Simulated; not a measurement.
# CHPSi (triplet): one geometry, many settings

What do other methods and options give for CHPSi (triplet) at this geometry, and how long do they take?

Computed with an electronic-structure code, Gaussian basis. Level: the settings change from run to run.

19 further runs of the same task are left out: 8 that didn't finish, 11 set aside as unsound or not needed. Runs told in other sessions of the task aren't counted.

### Step 1. What is computed

The geometry is a PBE0/def2-TZVP stationary point (not a proven minimum) of the parent state, kept for this charge and spin.

4 atoms, charge 0, spin multiplicity 3.

Atoms are counted from 1 here; the program's logs count them from 0.

Bond lengths: P1–C2 1.639 Å, P1–H4 1.441 Å, C2–Si3 1.695 Å. Angles: C2–P1–H4 100.5°, P1–C2–Si3 170.7°.

### Step 2. MRCISD+Q(relaxed)(4,6)/STO-3G

Contents of in.yaml:

```yaml
crystal:
  periodic: [false, false, false]
  atoms:
    - {symbol: P, position_ang: [0.000000, -0.091809, 1.559477]}
    - {symbol: C, position_ang: [0.000000, 0.095184, -0.068348]}
    - {symbol: Si, position_ang: [0.000000, 0.014412, -1.761754]}
    - {symbol: H, position_ang: [0.000000, 1.285451, 1.982014]}
basis:
  gaussian: {orbitals: STO-3G}
magnetization: {spin_polarized: false, initial_magnetization: 2}
correlation: {method: fic_mrcisd_q_relaxed, electrons: outside_noble_gas, active_space: {window: {electrons: 4, orbitals: 6}}}
```

On the command line:

```console
$ dft run in.yaml --threads 1 --pin off --events-out ev --progress --plain --max-ram 2393MiB
```

Log, cut to the lines that bear on the results:

```text
Functional definition: HF
  name "HF"
  cite "Fock, Z. Phys. 61, 126 (1930) doi:10.1007/BF01340294"
  parent pbe
[...]
268 factors; integrals over basis functions are off by at most 2.4e-5 eV
[...]
mean field -17967.86182655 eV, -660.3067430714 hartree, gradient 2.3e-6 eV, S^2 2.000000; 11 other end points of the search recorded, 0 dependent functions left out
reference -17967.86182655 eV, -660.3067430714 hartree; 19, 17 occupied and 5, 7 virtual orbitals, 268 factors
state -17969.48464413 eV, -660.3663805175 hartree
contracted CI cycle   1: correlation -0.00000000 eV, -0.0000000000 hartree, residual 1.06e1 eV
contracted CI cycle   2: correlation -2.55753528 eV, -0.0939876881 hartree, residual 2.92e0 eV
contracted CI cycle   3: correlation -2.79147865 eV, -0.1025849484 hartree, residual 1.26e0 eV
contracted CI cycle   4: correlation -2.83257869 eV, -0.1040953469 hartree, residual 5.26e-1 eV
contracted CI cycle   5: correlation -2.84009012 eV, -0.1043713868 hartree, residual 2.40e-1 eV
contracted CI cycle   6: correlation -2.84187256 eV, -0.1044368903 hartree, residual 1.05e-1 eV
contracted CI cycle   7: correlation -2.84223153 eV, -0.1044500823 hartree, residual 4.62e-2 eV
contracted CI cycle   8: correlation -2.84230086 eV, -0.1044526299 hartree, residual 2.08e-2 eV
contracted CI cycle   9: correlation -2.84231563 eV, -0.1044531730 hartree, residual 7.49e-3 eV
contracted CI cycle  10: correlation -2.84231746 eV, -0.1044532401 hartree, residual 3.26e-3 eV
contracted CI cycle  11: correlation -2.84231786 eV, -0.1044532548 hartree, residual 1.75e-3 eV
contracted CI cycle  12: correlation -2.84231801 eV, -0.1044532601 hartree, residual 1.11e-3 eV
state -17969.48464413 eV, -660.3663805175 hartree; corrected -17972.58730137 eV, -660.4804010682 hartree
Total energy: -17972.58730137 eV, -660.4804010682 hartree
```

Run time: 1.8 s. Hardware: 1 thread of Arm Neoverse V1, shared host.

From the report: 108 determinants; active occupations 1.87, 0.99, 0.97, 0.14, 0.03, 0.00.

### Step 3. CCSD(T) on UHF/def2-SVP

Contents of in.yaml:

```yaml
crystal:
  periodic: [false, false, false]
  atoms:
    - {symbol: P, position_ang: [0.000000, -0.091809, 1.559477]}
    - {symbol: C, position_ang: [0.000000, 0.095184, -0.068348]}
    - {symbol: Si, position_ang: [0.000000, 0.014412, -1.761754]}
    - {symbol: H, position_ang: [0.000000, 1.285451, 1.982014]}
basis:
  gaussian: {orbitals: def2-SVP}
magnetization: {spin_polarized: true, initial_magnetization: 2}
correlation: {method: ccsd_t, electrons: valence}
scf: {lower_state_search: full}
```

The command is unchanged.

Log, cut to the lines that bear on the results:

```text
Functional definition: HF
  name "HF"
  cite "Fock, Z. Phys. 61, 126 (1930) doi:10.1007/BF01340294"
  parent pbe
[...]
522 factors; integrals over basis functions are off by at most 1.2e-3 eV
[...]
mean field -18170.69559982 eV, -667.7607467536 hartree, gradient 1.6e-6 eV, S^2 2.155627; 17 other end points of the search recorded, 0 dependent functions left out
determinant -18170.69559982 eV, -667.7607467536 hartree, with singles and doubles -18179.37078139 eV, -668.0795537962 hartree
determinant -18169.46073730 eV, -667.7153663928 hartree, with singles and doubles -18177.90069058 eV, -668.0255289552 hartree
determinant -18169.32871692 eV, -667.7105147335 hartree, with singles and doubles -18177.57231530 eV, -668.0134613862 hartree
determinant -18169.24586776 eV, -667.7074700831 hartree, with singles and doubles -18178.30387572 eV, -668.0403457359 hartree
11 core orbitals not correlated: weight in the atoms' cores, before any rotation towards them, 1.000 or more for the frozen orbitals, at most 0.000 for the correlated occupied ones
reference -18170.69559982 eV, -667.7607467536 hartree; 8, 6 occupied and 36, 38 virtual orbitals, 522 factors
second order -7.39515403 eV of doubles, -0.00000000 eV of singles
cycle   1  -8.67512626 eV  change    5.5e-5 eV  update   4.5e-3
[...]
cycle  11  -8.68102138 eV  change   -2.8e-6 eV  update   1.0e-5
perturbative correction -0.41894556 eV, -0.0153959655 hartree
Total energy: -18179.79556676 eV, -668.0951643705 hartree
```

Wall time 13 s (1 thread of Arm Neoverse V1, shared host).

From the report: ⟨S²⟩ of the determinant 2.156 (pure triplet: 2.00); correlation -9.1000 eV; T1 0.045; largest double amplitude 0.09.

### Step 4. BCCD(T)/cc-pVDZ

Contents of in.yaml:

```yaml
crystal:
  periodic: [false, false, false]
  atoms:
    - {symbol: P, position_ang: [0.000000, -0.091809, 1.559477]}
    - {symbol: C, position_ang: [0.000000, 0.095184, -0.068348]}
    - {symbol: Si, position_ang: [0.000000, 0.014412, -1.761754]}
    - {symbol: H, position_ang: [0.000000, 1.285451, 1.982014]}
basis:
  gaussian: {orbitals: cc-pVDZ, point_charges: [{charge: 0.50, position_ang: [3.248, 0.867, -0.675]}]}
magnetization: {spin_polarized: false, initial_magnetization: 2}
hamiltonian: {xc: {name: r2SCAN}}
correlation: {method: bccd_t, electrons: outside_noble_gas}
accuracy: high
```

Launched as before.

Log, cut to the lines that bear on the results:

```text
Functional definition: r2SCAN
  name "r2SCAN"
  cite "Furness, Kaplan, Ning, Perdew & Sun, J. Phys. Chem. Lett. 11, 8208 (2020) doi:10.1021/acs.jpclett.0c02405"
  cite "Furness, Kaplan, Ning, Perdew & Sun, J. Phys. Chem. Lett. 11, 9248 (2020) doi:10.1021/acs.jpclett.0c03077"
  parent r2scan
[...]
1152 factors; integrals over basis functions are off by at most 3.5e-9 eV
[...]
mean field -18213.45610589 eV, -669.3321663675 hartree, gradient 6.3e-8 eV, S^2 2.000000; 3 other end points of the search recorded, 0 dependent functions left out
[...]
11 core orbitals not correlated: weight in the atoms' cores, before any rotation towards them, 1.000 or more for the frozen orbitals, at most 0.000 for the correlated occupied ones
reference -18176.18275777 eV, -667.9623960888 hartree; 8, 6 occupied and 36, 38 virtual orbitals, 1152 factors
second order -8.84346179 eV of doubles, -0.43107246 eV of singles
cycle   1  -9.19609408 eV  change    8.0e-2 eV  update   1.2e-1
[...]
cycle  35  -9.67787341 eV  change  -1.7e-10 eV  update   1.3e-9
perturbative correction -0.48467266 eV, -0.0178113917 hartree
Total energy: -18186.34530383 eV, -668.3358627683 hartree
```

It took 28 s on 1 thread of Arm Neoverse V1, shared host; peak memory 0.3 GiB.

From the report: correlation -10.1625 eV; largest double amplitude 0.08.

### Step 5. CCSD on UHF/cc-pVDZ

Contents of in.yaml:

```yaml
crystal:
  periodic: [false, false, false]
  atoms:
    - {symbol: P, position_ang: [0.000000, -0.091809, 1.559477]}
    - {symbol: C, position_ang: [0.000000, 0.095184, -0.068348]}
    - {symbol: Si, position_ang: [0.000000, 0.014412, -1.761754]}
    - {symbol: H, position_ang: [0.000000, 1.285451, 1.982014]}
basis:
  gaussian: {orbitals: cc-pVDZ}
magnetization: {spin_polarized: true, initial_magnetization: 2}
correlation: {method: ccsd, electrons: outside_noble_gas}
output: {forces: true}
```

Same command.

Log, cut to the lines that bear on the results:

```text
Functional definition: HF
  name "HF"
  cite "Fock, Z. Phys. 61, 126 (1930) doi:10.1007/BF01340294"
  parent pbe
[...]
553 factors; integrals over basis functions are off by at most 1.4e-3 eV
[...]
mean field -18177.05385668 eV, -667.9944083835 hartree, gradient 2.4e-6 eV, S^2 2.160258; 9 other end points of the search recorded, 0 dependent functions left out
determinant -18177.05385668 eV, -667.9944083835 hartree, with singles and doubles -18185.86430321 eV, -668.3181863214 hartree
determinant -18175.79606061 eV, -667.9481852302 hartree, with singles and doubles -18184.36935713 eV, -668.2632480664 hartree
11 core orbitals not correlated: weight in the atoms' cores, before any rotation towards them, 1.000 or more for the frozen orbitals, at most 0.000 for the correlated occupied ones
reference -18177.05385668 eV, -667.9944083835 hartree; 8, 6 occupied and 36, 38 virtual orbitals, 553 factors
second order -7.51785491 eV of doubles, -0.00000000 eV of singles
cycle   1  -8.81034584 eV  change    1.0e-4 eV  update   4.6e-3
[...]
cycle  16  -8.81639785 eV  change    3.1e-7 eV  update   3.2e-7
[...]
Total energy: -18185.87025454 eV, -668.3184050286 hartree
Atom 0 at     0.000000    -0.091809     1.559477 Å, force     0.000000    -0.210217     2.227576 eV/Å
Atom 1 at     0.000000     0.095184    -0.068348 Å, force     0.000000     0.331239     0.060457 eV/Å
Atom 2 at     0.000000     0.014412    -1.761754 Å, force    -0.000000    -0.074396    -2.225027 eV/Å
Atom 3 at     0.000000     1.285451     1.982014 Å, force    -0.000000    -0.046626    -0.063005 eV/Å
Dipole moment:     0.000000     0.105328     0.056792 e Å
```

It took 14 s on 1 thread of Arm Neoverse V1, shared host.

From the report: ⟨S²⟩ of the determinant 2.160 (pure triplet: 2.00); correlation -8.8164 eV; T1 0.046; largest double amplitude 0.09.

### Step 6. BCCD(T) on UHF/6-31G

in.yaml: that of step 5 with these lines changed.

```diff
@@ -8,5 +8,5 @@
 basis:
-  gaussian: {orbitals: cc-pVDZ}
+  gaussian: {orbitals: 6-31G}
 magnetization: {spin_polarized: true, initial_magnetization: 2}
-correlation: {method: ccsd, electrons: outside_noble_gas}
+correlation: {method: bccd_t, electrons: outside_noble_gas}
 output: {forces: true}
```

The command is unchanged.

Log, cut to the lines that bear on the results:

```text
Functional definition: HF
  name "HF"
  cite "Fock, Z. Phys. 61, 126 (1930) doi:10.1007/BF01340294"
  parent pbe
[...]
439 factors; integrals over basis functions are off by at most 2.5e-4 eV
[...]
mean field -18173.82382133 eV, -667.8757067737 hartree, gradient 3.1e-6 eV, S^2 2.132503; 9 other end points of the search recorded, 0 dependent functions left out
determinant -18173.82382133 eV, -667.8757067737 hartree, with singles and doubles -18179.07600163 eV, -668.0687208396 hartree
determinant -18172.66491960 eV, -667.8331179205 hartree, with singles and doubles -18178.35025476 eV, -668.0420501341 hartree
determinant -18172.51727104 eV, -667.8276919361 hartree, with singles and doubles -18177.43485172 eV, -668.0084096929 hartree
determinant -18172.46891919 eV, -667.8259150383 hartree, with singles and doubles -18177.20429990 eV, -667.9999370696 hartree
11 core orbitals not correlated: weight in the atoms' cores, before any rotation towards them, 1.000 or more for the frozen orbitals, at most 0.000 for the correlated occupied ones
reference -18173.82382133 eV, -667.8757067737 hartree; 8, 6 occupied and 18, 20 virtual orbitals, 439 factors
second order -4.26116202 eV of doubles, -0.00000000 eV of singles
cycle   1  -5.21006834 eV  change    4.2e-2 eV  update   2.4e-2
[...]
cycle  20  -5.20307664 eV  change   -5.0e-7 eV  update   5.1e-7
perturbative correction -0.26167185 eV, -0.0096162630 hartree
[...]
Total energy: -18179.28856982 eV, -668.0765325766 hartree
Atom 0 at     0.000000    -0.091809     1.559477 Å, force    -0.000000    -0.731385     3.160625 eV/Å
Atom 1 at     0.000000     0.095184    -0.068348 Å, force     0.000000     0.359294    -0.228947 eV/Å
Atom 2 at     0.000000     0.014412    -1.761754 Å, force     0.000000    -0.122954    -3.236063 eV/Å
Atom 3 at     0.000000     1.285451     1.982014 Å, force    -0.000000     0.495045     0.304384 eV/Å
Dipole moment:    -0.000000     0.149611     0.150794 e Å
```

Run time: 6.5 s. Hardware: 1 thread of Arm Neoverse V1, shared host.

From the report: ⟨S²⟩ of the determinant 2.133 (pure triplet: 2.00); correlation -5.4647 eV; largest double amplitude 0.10.

### Step 7. CISD/def2-SVPD

in.yaml: that of step 6 with these lines changed.

```diff
@@ -8,5 +8,4 @@
 basis:
-  gaussian: {orbitals: 6-31G}
-magnetization: {spin_polarized: true, initial_magnetization: 2}
-correlation: {method: bccd_t, electrons: outside_noble_gas}
-output: {forces: true}
+  gaussian: {orbitals: def2-SVPD}
+magnetization: {spin_polarized: false, initial_magnetization: 2}
+correlation: {active_space: {ras: {orbitals: [6, 2, 57], electrons: 14, max_holes: 2, max_particles: 2}, fixed_orbitals: true}}
```

Launched as before.

Log, cut to the lines that bear on the results:

```text
Functional definition: HF
  name "HF"
  cite "Fock, Z. Phys. 61, 126 (1930) doi:10.1007/BF01340294"
  parent pbe
[...]
728 factors; integrals over basis functions are off by at most 8.9e-4 eV
[...]
mean field -18170.42506771 eV, -667.7508048819 hartree, gradient 7.3e-6 eV, S^2 2.000000; 13 other end points of the search recorded, 0 dependent functions left out
reference -18170.42506771 eV, -667.7508048819 hartree; 19, 17 occupied and 57, 59 virtual orbitals, 728 factors
state -18178.75959414 eV, -668.0570930787 hartree
Total energy: -18178.75959414 eV, -668.0570930787 hartree
```

It took 36 s on 1 thread of Arm Neoverse V1, shared host; peak memory 0.33 GiB.

From the report: 508,446 determinants.

### Step 8. BCCD(T)/cc-pVDZ

in.yaml: that of step 7 with these lines changed.

```diff
@@ -8,4 +8,6 @@
 basis:
-  gaussian: {orbitals: def2-SVPD}
+  gaussian: {orbitals: cc-pVDZ}
 magnetization: {spin_polarized: false, initial_magnetization: 2}
-correlation: {active_space: {ras: {orbitals: [6, 2, 57], electrons: 14, max_holes: 2, max_particles: 2}, fixed_orbitals: true}}
+hamiltonian: {xc: {name: r2SCAN}, pseudopotentials: {relativity: scalar}}
+correlation: {method: bccd_t, electrons: valence}
+scf: {lower_state_search: light}
```

Same command.

Log, cut to the lines that bear on the results:

```text
Functional definition: r2SCAN
  name "r2SCAN"
  cite "Furness, Kaplan, Ning, Perdew & Sun, J. Phys. Chem. Lett. 11, 8208 (2020) doi:10.1021/acs.jpclett.0c02405"
  cite "Furness, Kaplan, Ning, Perdew & Sun, J. Phys. Chem. Lett. 11, 9248 (2020) doi:10.1021/acs.jpclett.0c03077"
  parent r2scan
[...]
553 factors; integrals over basis functions are off by at most 1.4e-3 eV
[...]
mean field -18248.30840299 eV, -670.6129646621 hartree, gradient 2.5e-6 eV, S^2 2.000000; 3 other end points of the search recorded, 0 dependent functions left out
[...]
11 core orbitals not correlated: weight in the atoms' cores, before any rotation towards them, 1.000 or more for the frozen orbitals, at most 0.000 for the correlated occupied ones
reference -18211.07775367 eV, -669.2447635355 hartree; 8, 6 occupied and 36, 38 virtual orbitals, 553 factors
second order -8.82839903 eV of doubles, -0.43103921 eV of singles
cycle   1  -9.18812878 eV  change    7.2e-2 eV  update   1.2e-1
[...]
cycle  16  -9.66890402 eV  change    6.0e-6 eV  update   1.3e-5
perturbative correction -0.48222368 eV, -0.0177213934 hartree
Total energy: -18221.22888137 eV, -669.6178105977 hartree
Relativity: scalar
```

Run time: 15 s. Hardware: 1 thread of Arm Neoverse V1, shared host.

From the report: correlation -10.1511 eV; largest double amplitude 0.08.

### Step 9. CCSDT on UHF/6-31G

Contents of in.yaml:

```yaml
crystal:
  periodic: [false, false, false]
  atoms:
    - {symbol: P, position_ang: [0.000000, -0.091809, 1.559477]}
    - {symbol: C, position_ang: [0.000000, 0.095184, -0.068348]}
    - {symbol: Si, position_ang: [0.000000, 0.014412, -1.761754]}
    - {symbol: H, position_ang: [0.000000, 1.285451, 1.982014]}
basis:
  gaussian: {orbitals: 6-31G}
magnetization: {spin_polarized: true, initial_magnetization: 2}
correlation: {method: ccsdt, electrons: outside_noble_gas}
```

The command is unchanged.

Log, cut to the lines that bear on the results:

```text
Functional definition: HF
  name "HF"
  cite "Fock, Z. Phys. 61, 126 (1930) doi:10.1007/BF01340294"
  parent pbe
[...]
777 factors; integrals over basis functions are off by at most 5.3e-8 eV
[...]
mean field -18173.82403668 eV, -667.8757146874 hartree, gradient 4.0e-6 eV, S^2 2.132501; 11 other end points of the search recorded, 0 dependent functions left out
determinant -18173.82403668 eV, -667.8757146874 hartree, with singles and doubles -18179.07621738 eV, -668.0687287682 hartree
determinant -18172.66511254 eV, -667.8331250110 hartree, with singles and doubles -18178.35044341 eV, -668.0420570669 hartree
determinant -18172.51749177 eV, -667.8277000479 hartree, with singles and doubles -18177.43506698 eV, -668.0084176034 hartree
determinant -18172.46912954 eV, -667.8259227685 hartree, with singles and doubles -18177.20451676 eV, -667.9999450392 hartree
11 core orbitals not correlated: weight in the atoms' cores, before any rotation towards them, 1.000 or more for the frozen orbitals, at most 0.000 for the correlated occupied ones
reference -18173.82403668 eV, -667.8757146874 hartree; 8, 6 occupied and 18, 20 virtual orbitals, 777 factors
second order -4.26119566 eV of doubles, -0.00000000 eV of singles
cycle   1  -4.68019853 eV  change   -4.2e-1 eV  update   1.2e-1
[...]
cycle  25  -5.50488397 eV  change    9.3e-7 eV  update   1.5e-6
Total energy: -18179.32892065 eV, -668.0780154421 hartree
```

Run time: 12 s. Hardware: 1 thread of Arm Neoverse V1, shared host.

From the report: ⟨S²⟩ of the determinant 2.133 (pure triplet: 2.00); correlation -5.5049 eV; T1 0.051; largest double amplitude 0.12.

### Step 10. CISD/6-31G*

in.yaml: that of step 9 with these lines changed.

```diff
@@ -8,4 +8,5 @@
 basis:
-  gaussian: {orbitals: 6-31G}
-magnetization: {spin_polarized: true, initial_magnetization: 2}
-correlation: {method: ccsdt, electrons: outside_noble_gas}
+  gaussian: {orbitals: "6-31G*"}
+magnetization: {spin_polarized: false, initial_magnetization: 2}
+correlation: {active_space: {ras: {orbitals: [6, 2, 36], electrons: 14, max_holes: 2, max_particles: 2}, fixed_orbitals: true}}
+accuracy: high
```

Same command.

Log, cut to the lines that bear on the results:

```text
Functional definition: HF
  name "HF"
  cite "Fock, Z. Phys. 61, 126 (1930) doi:10.1007/BF01340294"
  parent pbe
[...]
1039 factors; integrals over basis functions are off by at most 4.1e-9 eV
[...]
mean field -18175.66157918 eV, -667.9432431290 hartree, gradient 2.0e-8 eV, S^2 2.000000; 11 other end points of the search recorded, 0 dependent functions left out
reference -18175.66157918 eV, -667.9432431290 hartree; 19, 17 occupied and 36, 38 virtual orbitals, 1039 factors
state -18183.34553311 eV, -668.2256232275 hartree
Total energy: -18183.34553311 eV, -668.2256232275 hartree
```

Wall time 12 s (1 thread of Arm Neoverse V1, shared host).

From the report: 204,816 determinants.

### Step 11. All runs side by side

Where basis and cores are those of an earlier RCCSDT(Q)/cc-pVDZ run (-18186.3951 eV), and the records show the same count of frozen orbitals and kind of state, the miss against it is given; a blank cell means that this couldn't be shown.

| level | correlated | functions | energy (eV) | from RCCSDT(Q) (meV) | time |
| --- | --- | --- | --- | --- | --- |
| MRCISD+Q(relaxed)(4,6)/STO-3G | outside noble gas | 24 | -17972.5873 |  | 1.8 s |
| CCSD(T) on UHF/def2-SVP | valence | 55 | -18179.7956 |  | 13 s |
| BCCD(T)/cc-pVDZ (beside a point charge, on r2SCAN orbitals) | outside noble gas | 55 | -18186.3453 |  | 28 s |
| CCSD on UHF/cc-pVDZ | outside noble gas | 55 | -18185.8703 | 524.8 | 14 s |
| BCCD(T) on UHF/6-31G | outside noble gas | 37 | -18179.2886 |  | 6.5 s |
| CISD/def2-SVPD | valence | 76 | -18178.7596 |  | 36 s |
| BCCD(T)/cc-pVDZ (on r2SCAN orbitals, relativity set) | valence | 55 | -18221.2289 |  | 15 s |
| CCSDT on UHF/6-31G | outside noble gas | 37 | -18179.3289 |  | 12 s |
| CISD/6-31G* | valence | 55 | -18183.3455 |  | 12 s |

### Step 12. Summary of results

| quantity | value |
| --- | --- |
| runs | 9 |
| quickest | MRCISD+Q(relaxed)(4,6)/STO-3G, 1.8 s |
| slowest | CISD/def2-SVPD, 36 s |

What this shows: Total energies in different bases, with other cores or another treatment of relativity can't be set against each other. CISD/def2-SVPD took 20 times as long as MRCISD+Q(relaxed)(4,6)/STO-3G; the jobs differ in more than the method.
